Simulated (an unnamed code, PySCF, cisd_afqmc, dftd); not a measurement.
System: C2H4O2, charge 0, singlet. C2H4O2 (SMILES OC(C)=O).
B3LYP-D3(BJ)/def2-TZVP minimum from the unnamed code:
```xyz
8

C     -0.0002     0.1555     0.0020
O      0.1796     1.3444     0.0215
O     -1.2408    -0.3915    -0.0081
H     -1.8728     0.3444     0.0037
C      1.0672    -0.8999    -0.0128
H      2.0452    -0.4283    -0.0186
H      0.9651    -1.5397     0.8649
H      0.9497    -1.5333    -0.8929
```
Charge 0, spin multiplicity 1.

Wanted: enthalpy of formation at 298 K (by atomisation, with ideal-gas terms from PySCF's Hessian at B3LYP-D3(BJ)/def2-TZVP and the atoms' measured values of the G2/97 table; no spin-orbit terms), in kcal/mol. UHF or UKS for unpaired electrons; spin-orbit terms are left out. Correlated methods leave the cores frozen. Rows without X2C or -DK are non-relativistic. AFQMC is phaseless with a CISD trial state; ± is one standard error, without the phaseless bias. Outlying blocks are dropped, and bars are widened where a walk drifts. Over all cases where full CI ran beside it in this data, AFQMC minus full CI had a median of +0.1 mEh and passed +0.4 mEh in a tenth of the cases. CBS(X,Y): correlation extrapolated as X^-3, Hartree-Fock from the larger set. A bracket is a step between two methods taken in the basis named. The functionals are non-relativistic, so their misses hold any scalar relativity. Double hybrids freeze cores in their MP2 part. 'core' is core correlation in cc-pwCVTZ, 'X2C' scalar relativity in cc-pVTZ-DK, both at CCSD(T). Where a partner has so few electrons that a lower coupled-cluster level is exact, that level stands in.

Measured: -103.4 kcal/mol, -432.6 kJ/mol (G2/97 table in ASE (Curtiss et al.)); atomic spin-orbit terms, which the calculations lack, would raise the computed values.

```
level                                                                                   program  enthalpy of formation at 298 K (kcal/mol)  error against that value
--------------------------------------------------------------------------  -------------------  -----------------------------------------  ------------------------
PBE0-D3(BJ)/def2-TZVPD                                                          unnamed + dftd3                                     -104.9                      -1.5
wB97M-V/def2-TZVPD                                                                      unnamed                                     -103.9                      -0.5
B2PLYP-D4/def2-TZVPD                                                            unnamed + dftd4                                      -95.1                       8.3
CCSD(T)/CBS(cc-pVTZ,cc-pVQZ) + core + X2C                                               unnamed                                     -103.8                      -0.4
CCSDT(Q)/cc-pVDZ                                                                        unnamed                                      -40.8                      62.6
AFQMC/CISD/cc-pVTZ                                                                   cisd_afqmc                                -81.0 ± 0.3                      22.4
CCSD(T)/CBS(cc-pVTZ,cc-pVQZ) + [AFQMC/CISD - CCSD(T)]/cc-pVTZ + core + X2C  unnamed + cisd_afqmc                               -104.3 ± 0.3                      -0.9
CCSD(T)/CBS(cc-pVTZ,cc-pVQZ) + [CCSDT(Q) - CCSD(T)]/cc-pVDZ + core + X2C                unnamed                                     -104.7                      -1.3
```
